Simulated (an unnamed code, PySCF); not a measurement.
# How well does each level of theory give the equilibrium lattice constant a of zinc-blende InSb?

Reference value: 6.468 Å (measured, static lattice: zero-point anharmonic expansion removed; as tabulated in Mejia-Rodriguez and Trickey (2018), arXiv:1807.09216).

Put these levels in order of the equilibrium lattice constant a that they give for zinc-blende InSb, smallest first: LDA (unnamed code), MP2 (PySCF), PBE-D3(BJ) (unnamed code), r²SCAN0 (unnamed code).

LDA (6.450 Å), r²SCAN0 (6.502 Å), PBE-D3(BJ) (6.545 Å), MP2 (6.567 ± 0.02 Å). The last two differ by about the bar on the MP2 value, so their order is not settled.

Errors against the reference: LDA -0.28 %, PBE-D3(BJ) +1.19 %, r²SCAN0 +0.53 %, MP2 +1.53 %. The MP2 run leaves the 4d shell of In out of the correlation.

A ± on a computed value is a rough bar: the spread of its extrapolation, a floor set from checks against published values, or a statistical error. Cutoffs and k meshes differ between the levels. The unnamed code's density-functional and Hartree–Fock values are scalar-relativistic unless marked +SOC, with PAW data made under PBE.

Differences are worked out from the printed values.
